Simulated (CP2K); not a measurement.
# NH (imidogen): UHF/STO-3G

Aim: the vertical electron affinity of NH (imidogen) at UHF/STO-3G, from 2 runs. 

The results are computed with CP2K 2026.2.

2 further runs of the same task are left out: 2 set aside as unsound or not needed.

**Experimental background.**

Q: What is the bond length?
A: The isotope-independent Born–Oppenheimer equilibrium distance is 103.606721 ± 0.000013 pm, derived from a Dunham analysis of rotational and ro-vibrational data for NH, ¹⁵NH, ND and ¹⁵ND [1].

Q: What are the rotational constants of ¹⁵ND?
A: Millimetre and submillimetre-wave spectroscopy of a discharge in ¹⁵N₂, D₂ and argon, in a cell cooled by liquid nitrogen, gives B₀ = 261083.4809 ± 0.0096 MHz and B₁ = 253597.797 ± 0.024 MHz, with 1σ statistical errors [1]. Zero-point motion places B₀ about 1.4 % below the equilibrium constant, as half the step from B₀ to B₁ shows.

Q: How large is the spin-spin splitting?
A: For ¹⁵ND in v = 0, the same spectra give the electron spin-spin parameter λ₀ = 27544.852 ± 0.022 MHz [1]; the zero-field splitting D is 2λ.

Q: What are the hyperfine constants?
A: In v = 0 of ¹⁵ND, the Fermi contact constants b_F are −26.519 ± 0.020 MHz for ¹⁵N and −10.062 ± 0.021 MHz for D, and the dipolar constants c are 95.154 ± 0.056 MHz and 14.236 ± 0.078 MHz [1]. The deuterium quadrupole coupling eQq is 0.271 ± 0.093 MHz [1], so its 1σ error is about a third of the value.

Q: Where does NH emit?
A: A peak at 336.0 nm in the optical emission of an Ar/H₂/N₂ hollow cathode discharge is attributed, with reference to earlier work, to the A ³Π–X ³Σ⁻ band [2]. It is the position of an emission band, not a vertical excitation energy.

Sources

[1] "The rotational spectrum of $^{15}$ND. Isotopic-independent Dunham-type analysis of the imidogen radical" (2018, arXiv:1811.02370)
[2] "Generation of Ammonia in a Pulsed Hollow Cathode Discharge Operated in an Ar/H2/N2 Gas Mixture Detected by Fourier Transform Infrared" (2024, doi:10.1021/acssuschemeng.4c08054)

The runs below aren't set against these values.

### 1 The molecule

NH has 2 atoms, charge 0, and is taken as a triplet. As SMILES, `[NH]`. The bond length is the measured one.

Bond lengths: N1–H2 1.036 Å.

### 2 A single-point energy at UHF/STO-3G

mol.inp

```
&FORCE_EVAL
   METHOD QUICKSTEP
   &DFT
      BASIS_SET_FILE_NAME ./sto_3g.basis
      POTENTIAL_FILE_NAME POTENTIAL
      MULTIPLICITY 3
      SPIN_POLARIZED T
      &QS
         METHOD GAPW
         EPS_DEFAULT 1.0E-10
      &END
      ! real-space grids
      &MGRID
         CUTOFF 280
         REL_CUTOFF 50
         NGRIDS 4
      &END
      ! isolated system
      &POISSON
         PERIODIC NONE
         POISSON_SOLVER WAVELET
      &END
      ! SCF settings
      &SCF
         SCF_GUESS ATOMIC
         EPS_SCF 1.0E-06
         MAX_SCF 40
         &OT
            MINIMIZER DIIS
            PRECONDITIONER FULL_ALL
         &END
         &OUTER_SCF
            EPS_SCF 1.0E-06
            MAX_SCF 5
         &END
      &END
      &XC
         &XC_FUNCTIONAL NONE
         &END
         &HF
            FRACTION 1
            &SCREENING
               EPS_SCHWARZ 1.0E-10
            &END
            &MEMORY
               MAX_MEMORY 1050
            &END
         &END
      &END
      &PRINT
         &MOMENTS
            PERIODIC F
            REFERENCE COM
            MAX_MOMENT 1
         &END
         &MO_CUBES
            NLUMO 5
            NHOMO -1
            WRITE_CUBE F
         &END
         &LOWDIN ON
         &END
         &HIRSHFELD OFF
         &END
         &MO_MOLDEN ON
            NDIGITS 8
            NLUMO 5
         &END
      &END
   &END
   &SUBSYS
      &CELL
         ABC 11 11 11
         PERIODIC NONE
      &END
      &COORD
         UNIT bohr
         N      0.0000000     0.0000000     0.0000000
         H      0.0000000     0.0000000     1.9581531
      &END
      &TOPOLOGY
         &CENTER_COORDINATES
         &END
      &END
      &KIND N
         BASIS_SET STO-3G
         POTENTIAL ALL
         LEBEDEV_GRID 194
         RADIAL_GRID 100
      &END
      &KIND H
         BASIS_SET STO-3G
         POTENTIAL ALL
         LEBEDEV_GRID 194
         RADIAL_GRID 100
      &END
   &END
&END

&GLOBAL
   PROJECT mol
   RUN_TYPE ENERGY
   PRINT_LEVEL MEDIUM
&END
```

Command:

```console
$ OMP_NUM_THREADS=1 cp2k.psmp -i mol.inp > mol.out 2>&1
```

Log, cut to the lines that bear on the results:

```text
CP2K| version string:                                       CP2K version 2026.2
[...]
 GLOBAL| Method name                                                        CP2K
[...]
 GLOBAL| Run type                                                         ENERGY
[...]
 DFT| Spin unrestricted (spin-polarized) Kohn-Sham calculation               UKS
 DFT| Multiplicity                                                             3
[...]
 DFT| Charge                                                                   0
[...]
 QS| Method:                                                                GAPW
[...]
 QS| Density cutoff [a.u.]:                                                140.0
[...]
 QS| Relative density cutoff [a.u.]:                                        25.0
[...]
                             - Atoms:                                          2
[...]
                             - Spherical basis functions:                      6
[...]
 Number of electrons:                                                          5
[...]
     1 OT DIIS     0.15E+00    1.7     0.39875880       -52.4183244311 -5.24E+01
[...]
    26 OT DIIS     0.15E+00    1.1     0.00000043       -54.2619240943 -5.23E-11
  *** SCF run converged in    26 steps ***
[...]
  Overlap energy of the core charge distribution:               0.00000009147423
  Self energy of the core charge distribution:                -49.21005070205399
  Core Hamiltonian energy:                                     -6.31719947562129
  Hartree energy:                                              17.77329775136607
  Exchange-correlation energy:                                  0.00000000000000
  Hartree-Fock Exchange energy:                                -7.04542779298583
[...]
                     Mulliken Population Analysis
 #  Atom  Element  Kind  Atomic population (alpha,beta) Net charge  Spin moment
       1     N        1         4.621921     2.488119    -0.110039     2.133802
       2     H        2         0.378079     0.511881     0.110039    -0.133802
 # Total charge and spin        5.000000     3.000000     0.000000     2.000000
[...]
  Dipole moment [Debye]
    X= -0.1038516E-05 Y=  0.2887652E-05 Z=  0.1317420E+01  Total=      1.3174205
[...]
 HOMO - LUMO gap [eV] :   20.560394
 ENERGY| Total FORCE_EVAL ( QS ) energy [hartree]            -54.261924094291459
[...]
```

Run time: 37 s. Hardware: 1 thread of Intel Xeon Platinum 8375C at 2.90GHz (Ice Lake), shared host; peak memory 0.78 GiB.

### 3 The doublet anion at the same level

molecule.xyz

```xyz
2

N      0.000000     0.000000     0.000000
H      0.000000     0.000000     1.036210
```

mol.inp

```
&GLOBAL
  PROJECT_NAME mol
  RUN_TYPE ENERGY
  PRINT_LEVEL MEDIUM
&END GLOBAL

&FORCE_EVAL
  METHOD Quickstep
  &DFT
    BASIS_SET_FILE_NAME ./sto_3g.basis
    POTENTIAL_FILE_NAME POTENTIAL
    CHARGE -1
    MULTIPLICITY 2
    LSD T
    &QS
      METHOD GAPW
      EPS_DEFAULT 1.0E-10
    &END QS
    &MGRID
      CUTOFF 280
      REL_CUTOFF 50
      NGRIDS 4
    &END MGRID
    &POISSON
      PERIODIC NONE
      POISSON_SOLVER WAVELET
    &END POISSON
    &SCF
      SCF_GUESS ATOMIC
      EPS_SCF 1.0E-06
      MAX_SCF 50
      &OT
        MINIMIZER DIIS
        PRECONDITIONER FULL_SINGLE_INVERSE
      &END OT
      &OUTER_SCF
        EPS_SCF 1.0E-06
        MAX_SCF 10
      &END OUTER_SCF
    &END SCF
    &XC
      &XC_FUNCTIONAL NONE
      &END XC_FUNCTIONAL
      &HF
        FRACTION 1
        &SCREENING
          EPS_SCHWARZ 1.0E-10
        &END SCREENING
        &MEMORY
          MAX_MEMORY 1050
        &END MEMORY
      &END HF
    &END XC
    &PRINT
      &MOMENTS
        PERIODIC F
        REFERENCE COM
        MAX_MOMENT 1
      &END MOMENTS
      &MO_CUBES
        NLUMO 3
        NHOMO -1
        WRITE_CUBE F
      &END MO_CUBES
      &LOWDIN ON
      &END LOWDIN
      &HIRSHFELD OFF
      &END HIRSHFELD
      &MO_MOLDEN ON
        NDIGITS 8
        NLUMO 3
      &END MO_MOLDEN
    &END PRINT
  &END DFT
  &SUBSYS
    &CELL
      ABC 11 11 11
      PERIODIC NONE
    &END CELL
    &TOPOLOGY
      COORD_FILE_NAME molecule.xyz
      COORD_FILE_FORMAT XYZ
      &CENTER_COORDINATES
      &END CENTER_COORDINATES
    &END TOPOLOGY
    &KIND N
      BASIS_SET STO-3G
      POTENTIAL ALL
      LEBEDEV_GRID 194
      RADIAL_GRID 100
    &END KIND
    &KIND H
      BASIS_SET STO-3G
      POTENTIAL ALL
      LEBEDEV_GRID 194
      RADIAL_GRID 100
    &END KIND
  &END SUBSYS
&END FORCE_EVAL
```

Command:

```console
$ OMP_NUM_THREADS=1 cp2k.psmp -i mol.inp -o mol.out
```

Log, cut to the lines that bear on the results:

```text
CP2K| version string:                                       CP2K version 2026.2
[...]
 GLOBAL| Method name                                                        CP2K
[...]
 GLOBAL| Run type                                                         ENERGY
[...]
 DFT| Spin unrestricted (spin-polarized) Kohn-Sham calculation               UKS
 DFT| Multiplicity                                                             2
[...]
 DFT| Charge                                                                  -1
[...]
 QS| Method:                                                                GAPW
[...]
 QS| Density cutoff [a.u.]:                                                140.0
[...]
 QS| Relative density cutoff [a.u.]:                                        25.0
[...]
                             - Atoms:                                          2
[...]
                             - Spherical basis functions:                      6
[...]
 Number of electrons:                                                          5
[...]
     1 OT DIIS     0.80E-01    2.2     0.99375096       -53.1892384144 -5.32E+01
[...]
    40 OT DIIS     0.80E-01    1.1     0.00000099       -53.9559875168 -1.62E-11
  *** SCF run converged in    40 steps ***
[...]
  Overlap energy of the core charge distribution:               0.00000009147421
  Self energy of the core charge distribution:                -49.21005070205399
  Core Hamiltonian energy:                                     -4.88639431582163
  Hartree energy:                                              17.05853761886904
  Exchange-correlation energy:                                  0.00000000000000
  Hartree-Fock Exchange energy:                                -7.56556365269941
[...]
                     Mulliken Population Analysis
 #  Atom  Element  Kind  Atomic population (alpha,beta) Net charge  Spin moment
       1     N        1         4.433557     3.376858    -0.810415     1.056699
       2     H        2         0.566443     0.623142    -0.189585    -0.056699
 # Total charge and spin        5.000000     4.000000    -1.000000     1.000000
[...]
  Dipole moment [Debye]
    X=  0.3395295E-05 Y= -0.7395289E-05 Z=  0.3456608E+00  Total=      0.3456608
[...]
 HOMO - LUMO gap [eV] :   17.400292
 ENERGY| Total FORCE_EVAL ( QS ) energy [hartree]            -53.955987516763408
[...]
```

Run time: 51 s. Hardware: 1 thread of Intel Xeon Platinum 8375C at 2.90GHz (Ice Lake), shared host; peak memory 0.78 GiB.

### 4 Results

At UHF/STO-3G:

```
                                         quantity         value
                         triplet NH: total energy  -54.26192 Eh
                        triplet NH: dipole moment        1.32 D
   triplet NH: HOMO energy (highest over α and β)     -11.26 eV
    triplet NH: LUMO energy (lowest over α and β)       9.30 eV
                                 triplet NH: ⟨S²⟩         2.012
                      doublet anion: total energy  -53.95599 Eh
doublet anion: HOMO energy (highest over α and β)       7.36 eV
 doublet anion: LUMO energy (lowest over α and β)      24.76 eV
                              doublet anion: ⟨S²⟩         0.753
vertical electron affinity (to the doublet anion)     -8.325 eV
```

In words: The anion lies 8.32 eV (192 kcal/mol) above the neutral: the electron isn't bound at this level, and such a value depends on the basis. Without diffuse functions anions come out too high. Hartree–Fock misses the correlation that binds many anions. In a minimal basis such a difference can be off by several eV, whatever the method. The HOMO (doublet anion) lies at positive energy, 7.36 eV: the electron is unbound at this level or held by a compact basis; values depend on the basis.
